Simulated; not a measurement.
CaB₆:
```yaml
crystal:
  lattice:
    - [4.13699, 0.00000, 0.00000]
    - [0.00000, 4.13699, 0.00000]
    - [0.00000, 0.00000, 4.13699]
  atoms:
    - { symbol: Ca, position: [0.00000, 0.00000, 0.00000] }
    - { symbol: B, position: [0.20195, 0.50000, 0.50000] }
    - { symbol: B, position: [0.79805, 0.50000, 0.50000] }
    - { symbol: B, position: [0.50000, 0.20195, 0.50000] }
    - { symbol: B, position: [0.50000, 0.79805, 0.50000] }
    - { symbol: B, position: [0.50000, 0.50000, 0.20195] }
    - { symbol: B, position: [0.50000, 0.50000, 0.79805] }
```

Relaxed with r²SCAN. Special points in fractions of this cell's reciprocal vectors: Γ (0.000, 0.000, 0.000); X (0.000, 0.500, 0.000); M (0.500, 0.500, 0.000); R (0.500, 0.500, 0.500).

**Question.** List the band energies nearest the Fermi level at these points for plane-wave PAW r²SCAN.

**Answer.** In eV from the Fermi level; about four levels below and three above (degenerate sets whole), none deeper than 8.9 eV; points with the same levels are listed once.

| k | below | above |
|---|---|---|
| Γ | -5.80 -5.80 -0.39 -0.39 -0.39 | 2.93 2.93 2.93 |
| X | -2.61 -2.61 -1.95 -0.06 | 0.01 3.40 3.40 |
| M | -2.92 -2.92 -1.63 -1.63 | 3.23 3.23 4.32 |
| R | -4.69 -4.69 -4.69 -1.20 -1.20 -1.20 | 4.73 5.01 5.01 |

Space group Pm-3m. The cell was relaxed with r²SCAN under the symmetry of its start. The measured gap is 1.00 eV (temperature not stated; as given in Zhigang Wu, D. J. Singh, R. E. Cohen, Physical Review B (2004), arXiv:cond-mat/0401246), which this level misses. The Fermi level of a semimetal is unsure by some 0.05 eV on such meshes.

Potentials: the later of the program's two PAW sets.
